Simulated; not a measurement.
# H3O (doublet): one geometry, many settings at distance O1–H3 along a hydrogen transfer = 1.057 Å

What do other methods and options give for H3O (doublet) at this geometry, and how long do they take?

Program: an electronic-structure code, Gaussian basis. Level of theory: the settings change from run to run. These are calculated values, not measurements.

8 further runs of the same task are left out: 1 for a mislabelled method, 7 that didn't finish.

## 1. The system

The geometry derives from fragments relaxed apart (PBE0/def2-TZVP) and kept rigid, so it is no stationary point. A hydrogen atom is moved between rigid fragments.

4 atoms, charge 0, spin multiplicity 2.

Atoms are counted from 1 here; the program's logs count them from 0.

Bond lengths: O1–H2 0.960 Å, O1–H3 1.057 Å. Angles: H2–O1–H3 105.1°.

## 2. CCSDT on ROHF/6-31G

The input, in.yaml:

```yaml
crystal:
  periodic: [false, false, false]
  atoms:
    - {symbol: O, position_ang: [-0.145109, -0.049094, 0.000000]}
    - {symbol: H, position_ang: [-0.394418, 0.877481, 0.000000]}
    - {symbol: H, position_ang: [0.911891, -0.049094, 0.000000]}
    - {symbol: H, position_ang: [1.785891, -0.049094, 0.000000]}
basis:
  gaussian: {orbitals: 6-31G}
magnetization: {spin_polarized: false, initial_magnetization: 1}
correlation: {method: ccsdt, electrons: valence}
```

Command:

```sh
dft run in.yaml --threads 1 --pin off --events-out ev --progress --plain --max-ram 2393MiB
```

Log:

```text
Functional definition: HF
  name "HF"
  cite "Fock, Z. Phys. 61, 126 (1930) doi:10.1007/BF01340294"
  parent pbe
  exchange = exact_x
  correlation = 0
267 factors; integrals over basis functions are off by at most 6.4e-8 eV
mean field evaluation 1: about -2078.1423 eV, gradient 2.6e1 eV
mean field evaluation 2: about -2078.1446 eV, gradient 2.6e1 eV
mean field evaluation 4: about -2079.7616 eV, gradient 1.7e0 eV
mean field evaluation 8: about -2079.7854 eV, gradient 1.4e-1 eV
mean field evaluation 16: about -2078.9661 eV, gradient 2.0e1 eV
mean field evaluation 32: about -2078.5261 eV, gradient 2.6e0 eV
mean field evaluation 64: about -2077.8372 eV, gradient 9.3e-4 eV
mean field evaluation 96: about -2074.4866 eV, gradient 1.3e-4 eV
mean field -2079.78578421 eV, -76.4307178402 hartree, gradient 2.4e-6 eV, S^2 0.750000; 4 other end points of the search recorded, 0 dependent functions left out
determinant -2079.78578421 eV, -76.4307178402 hartree, with singles and doubles -2083.87542536 eV, -76.5810093803 hartree
determinant -2077.83718883 eV, -76.3591082809 hartree, with singles and doubles -2081.13620710 eV, -76.4803449663 hartree
1 core orbitals not correlated: weight in the atoms' cores, before any rotation towards them, 1.000 or more for the frozen orbitals, at most 0.000 for the correlated occupied ones
reference -2079.78578421 eV, -76.4307178402 hartree; 5, 4 occupied and 9, 10 virtual orbitals, 267 factors
second order -3.75605434 eV of doubles, -0.12769736 eV of singles
cycle   1  -3.92143470 eV  change   -3.3e-2 eV  update   4.8e-2
cycle   2  -4.08165944 eV  change   -1.6e-1 eV  update   1.9e-2
cycle   3  -4.13746141 eV  change   -5.6e-2 eV  update   1.1e-2
cycle   4  -4.13665607 eV  change    8.1e-4 eV  update   4.8e-3
cycle   5  -4.13700783 eV  change   -3.5e-4 eV  update   2.6e-3
cycle   6  -4.13731781 eV  change   -3.1e-4 eV  update   8.2e-4
cycle   7  -4.13724843 eV  change    6.9e-5 eV  update   3.4e-4
cycle   8  -4.13728178 eV  change   -3.3e-5 eV  update   1.4e-4
cycle   9  -4.13725406 eV  change    2.8e-5 eV  update   5.3e-5
cycle  10  -4.13723651 eV  change    1.8e-5 eV  update   2.0e-5
cycle  11  -4.13725263 eV  change   -1.6e-5 eV  update   7.7e-6
cycle  12  -4.13725125 eV  change    1.4e-6 eV  update   3.0e-6
cycle  13  -4.13725401 eV  change   -2.8e-6 eV  update   1.5e-6
cycle  14  -4.13725423 eV  change   -2.2e-7 eV  update   6.2e-7
Total energy: -2083.92303844 eV, -76.5827591288 hartree
```

Run time: 1 s. Hardware: 1 thread of Intel Xeon Platinum 8488C, shared host.

From the report: correlation -4.1373 eV; T1 0.021; largest double amplitude 0.05.

## 3. MRCISD+Q(1,6)/def2-SVP

Changes to in.yaml since step 2:

```diff
@@ -8,4 +8,5 @@
 basis:
-  gaussian: {orbitals: 6-31G}
+  gaussian: {orbitals: def2-SVP}
 magnetization: {spin_polarized: false, initial_magnetization: 1}
-correlation: {method: ccsdt, electrons: valence}
+correlation: {method: fic_mrcisd_q, electrons: outside_noble_gas, active_space: {window: {electrons: 1, orbitals: 6}}}
+scf: {lower_state_search: off}
```

The command is unchanged.

Log:

```text
Functional definition: HF
  name "HF"
  cite "Fock, Z. Phys. 61, 126 (1930) doi:10.1007/BF01340294"
  parent pbe
  exchange = exact_x
  correlation = 0
these checks for a lower state are left out or cut short: stability, starts, cluster_reference, orbital_swaps, neighbouring_geometries, increment
284 factors; integrals over basis functions are off by at most 1.3e-3 eV
mean field evaluation 1: about -2077.3494 eV, gradient 2.7e1 eV
mean field evaluation 2: about -2077.3498 eV, gradient 2.7e1 eV
mean field evaluation 4: about -2079.0279 eV, gradient 2.0e0 eV
mean field evaluation 8: about -2079.0665 eV, gradient 1.8e-1 eV
mean field -2079.06706572 eV, -76.4043054230 hartree, gradient 2.7e-6 eV, S^2 0.750000; 0 other end points of the search recorded, 0 dependent functions left out
reference -2079.06706572 eV, -76.4043054230 hartree; 6, 5 occupied and 23, 24 virtual orbitals, 284 factors
state -2079.06706572 eV, -76.4043054230 hartree
contracted CI cycle   1: correlation 0.00000000 eV, 0.0000000000 hartree, residual 2.67e1 eV
contracted CI cycle   2: correlation -5.79333269 eV, -0.2129010495 hartree, residual 3.94e0 eV
contracted CI cycle   3: correlation -5.97674438 eV, -0.2196413049 hartree, residual 1.08e0 eV
contracted CI cycle   4: correlation -5.99176767 eV, -0.2201934005 hartree, residual 2.58e-1 eV
contracted CI cycle   5: correlation -5.99275770 eV, -0.2202297836 hartree, residual 8.54e-2 eV
contracted CI cycle   6: correlation -5.99287639 eV, -0.2202341451 hartree, residual 2.96e-2 eV
contracted CI cycle   7: correlation -5.99289277 eV, -0.2202347473 hartree, residual 1.03e-2 eV
contracted CI cycle   8: correlation -5.99289435 eV, -0.2202348052 hartree, residual 3.20e-3 eV
contracted CI cycle   9: correlation -5.99289449 eV, -0.2202348103 hartree, residual 8.13e-4 eV
contracted CI cycle  10: correlation -5.99289450 eV, -0.2202348107 hartree, residual 2.19e-4 eV
state -2079.06706572 eV, -76.4043054230 hartree; corrected -2085.44033808 eV, -76.6385188623 hartree
WARN: 5 active orbitals are nearly empty or full. The corrections depend on them more than the energy does, and are more stable in an active space without them
Total energy: -2085.44033808 eV, -76.6385188623 hartree
Checks for a lower state left out: stability, starts, cluster_reference, orbital_swaps, neighbouring_geometries, increment
```

It took 0.97 s on 1 thread of Intel Xeon Platinum 8488C, shared host.

From the report: 6 determinants; active occupations 1.00, 0.00, 0.00, 0.00, 0.00, 0.00. The report marks this result as in doubt.

## 4. NEVPT4(SD)(5,4)/def2-mTZVP

The input, in.yaml:

```yaml
crystal:
  periodic: [false, false, false]
  atoms:
    - {symbol: O, position_ang: [-0.145109, -0.049094, 0.000000]}
    - {symbol: H, position_ang: [-0.394418, 0.877481, 0.000000]}
    - {symbol: H, position_ang: [0.911891, -0.049094, 0.000000]}
    - {symbol: H, position_ang: [1.785891, -0.049094, 0.000000]}
basis:
  gaussian: {orbitals: def2-mTZVP}
magnetization: {spin_polarized: false, initial_magnetization: 1}
correlation: {method: fic_nevpt4_sd, electrons: valence, active_space: {window: {electrons: 5, orbitals: 4}, states: [{multiplicity: 2, weights: [1, 1]}, {multiplicity: 4, weights: [1]}]}}
accuracy: high
```

The command is unchanged.

Log:

```text
Functional definition: HF
  name "HF"
  cite "Fock, Z. Phys. 61, 126 (1930) doi:10.1007/BF01340294"
  parent pbe
  exchange = exact_x
  correlation = 0
578 factors; integrals over basis functions are off by at most 3.9e-9 eV
mean field evaluation 1: about -2079.5836 eV, gradient 2.9e1 eV
mean field evaluation 2: about -2079.5843 eV, gradient 2.9e1 eV
mean field evaluation 4: about -2081.4824 eV, gradient 2.2e0 eV
mean field evaluation 8: about -2081.5328 eV, gradient 2.0e-1 eV
mean field evaluation 16: about -2079.4344 eV, gradient 2.8e0 eV
mean field evaluation 32: about -2079.4658 eV, gradient 5.3e-5 eV
mean field -2081.53350690 eV, -76.4949454643 hartree, gradient 3.2e-8 eV, S^2 0.750000; 4 other end points of the search recorded, 0 dependent functions left out
reference -2081.53350690 eV, -76.4949454643 hartree; 6, 5 occupied and 27, 28 virtual orbitals, 578 factors
state -2080.94710015 eV, -76.4733954139 hartree
state -2079.15833062 eV, -76.4076593461 hartree
state -2080.94710015 eV, -76.4733954139 hartree; corrected -2087.83950528 eV, -76.7266866305 hartree
state -2079.15833062 eV, -76.4076593461 hartree; corrected -2084.96843522 eV, -76.6211767519 hartree
state -2074.04280160 eV, -76.2196671222 hartree
state -2074.04280160 eV, -76.2196671222 hartree; corrected -2079.99678125 eV, -76.4384718386 hartree
Total energy: -2084.26824058 eV, -76.5954450737 hartree
```

Wall time 1.7 s (1 thread of Intel Xeon Platinum 8488C, shared host).

From the report: 12 determinants; active occupations (of the averaged states) 1.98, 1.35, 1.33, 0.34.

## 5. MRCISD+Q(relaxed)(5,6)/6-31G*

The input, in.yaml:

```yaml
crystal:
  periodic: [false, false, false]
  atoms:
    - {symbol: O, position_ang: [-0.145109, -0.049094, 0.000000]}
    - {symbol: H, position_ang: [-0.394418, 0.877481, 0.000000]}
    - {symbol: H, position_ang: [0.911891, -0.049094, 0.000000]}
    - {symbol: H, position_ang: [1.785891, -0.049094, 0.000000]}
basis:
  gaussian: {orbitals: "6-31G*"}
magnetization: {spin_polarized: false, initial_magnetization: 1}
correlation: {method: fic_mrcisd_q_relaxed, electrons: outside_noble_gas, active_space: {window: {electrons: 5, orbitals: 6}}}
accuracy: high
```

Launched as before.

Log:

```text
Functional definition: HF
  name "HF"
  cite "Fock, Z. Phys. 61, 126 (1930) doi:10.1007/BF01340294"
  parent pbe
  exchange = exact_x
  correlation = 0
370 factors; integrals over basis functions are off by at most 3.1e-9 eV
mean field evaluation 1: about -2078.7807 eV, gradient 2.7e1 eV
mean field evaluation 2: about -2078.7818 eV, gradient 2.7e1 eV
mean field evaluation 4: about -2080.3660 eV, gradient 1.9e0 eV
mean field evaluation 8: about -2080.3986 eV, gradient 1.7e-1 eV
mean field evaluation 16: about -2078.3231 eV, gradient 2.3e0 eV
mean field evaluation 32: about -2078.3423 eV, gradient 3.6e-2 eV
mean field -2080.39906256 eV, -76.4532554039 hartree, gradient 1.4e-8 eV, S^2 0.750000; 4 other end points of the search recorded, 0 dependent functions left out
reference -2080.39906256 eV, -76.4532554039 hartree; 6, 5 occupied and 15, 16 virtual orbitals, 370 factors
state -2082.20776562 eV, -76.5197240153 hartree
contracted CI cycle   1: correlation 0.00000000 eV, 0.0000000000 hartree, residual 2.08e1 eV
contracted CI cycle   2: correlation -3.74619228 eV, -0.1376700271 hartree, residual 3.48e0 eV
contracted CI cycle   3: correlation -3.86403482 eV, -0.1420006604 hartree, residual 1.34e0 eV
contracted CI cycle   4: correlation -3.88236573 eV, -0.1426743089 hartree, residual 4.70e-1 eV
contracted CI cycle   5: correlation -3.88488095 eV, -0.1427667415 hartree, residual 1.91e-1 eV
contracted CI cycle   6: correlation -3.88532604 eV, -0.1427830984 hartree, residual 9.11e-2 eV
contracted CI cycle   7: correlation -3.88543520 eV, -0.1427871099 hartree, residual 4.29e-2 eV
contracted CI cycle   8: correlation -3.88545926 eV, -0.1427879942 hartree, residual 1.78e-2 eV
contracted CI cycle   9: correlation -3.88546334 eV, -0.1427881441 hartree, residual 7.62e-3 eV
contracted CI cycle  10: correlation -3.88546409 eV, -0.1427881717 hartree, residual 3.44e-3 eV
contracted CI cycle  11: correlation -3.88546425 eV, -0.1427881774 hartree, residual 1.63e-3 eV
contracted CI cycle  12: correlation -3.88546428 eV, -0.1427881786 hartree, residual 7.15e-4 eV
contracted CI cycle  13: correlation -3.88546428 eV, -0.1427881788 hartree, residual 2.76e-4 eV
contracted CI cycle  14: correlation -3.88546429 eV, -0.1427881788 hartree, residual 1.20e-4 eV
contracted CI cycle  15: correlation -3.88546429 eV, -0.1427881788 hartree, residual 5.18e-5 eV
contracted CI cycle  16: correlation -3.88546429 eV, -0.1427881788 hartree, residual 2.32e-5 eV
contracted CI cycle  17: correlation -3.88546429 eV, -0.1427881788 hartree, residual 1.04e-5 eV
state -2082.20776562 eV, -76.5197240153 hartree; corrected -2086.24771386 eV, -76.6681893748 hartree
Total energy: -2086.24771386 eV, -76.6681893748 hartree
```

Wall time 2.6 s (1 thread of Intel Xeon Platinum 8488C, shared host).

From the report: 300 determinants; active occupations 1.98, 1.97, 1.00, 0.03, 0.02, 0.00.

## 6. All runs side by side

Where basis and cores are those of an earlier FCI/6-31G run (-2083.9362 eV), and the state is the same kind, the miss against it is given. † marks a result that the program doubts.

| level | correlated | functions | energy (eV) | from FCI (meV) | time |
| --- | --- | --- | --- | --- | --- |
| CCSDT on ROHF/6-31G | valence | 15 | -2083.9230 | 13.2 | 1 s |
| MRCISD+Q(1,6)/def2-SVP † | outside noble gas | 29 | -2085.4403 |  | 0.97 s |
| NEVPT4(SD)(5,4)/def2-mTZVP (mean of several states) | valence | 33 | -2084.2682 |  | 1.7 s |
| MRCISD+Q(relaxed)(5,6)/6-31G* | outside noble gas | 21 | -2086.2477 |  | 2.6 s |

## 7. Outcome

| quantity | value |
| --- | --- |
| runs | 4 |
| quickest | MRCISD+Q(1,6)/def2-SVP †, 0.97 s |
| slowest | MRCISD+Q(relaxed)(5,6)/6-31G*, 2.6 s |

What this shows: Total energies in different bases, with other cores or another treatment of relativity can't be set against each other. MRCISD+Q(relaxed)(5,6)/6-31G* took 3 times as long as MRCISD+Q(1,6)/def2-SVP †; the jobs differ in more than the method.
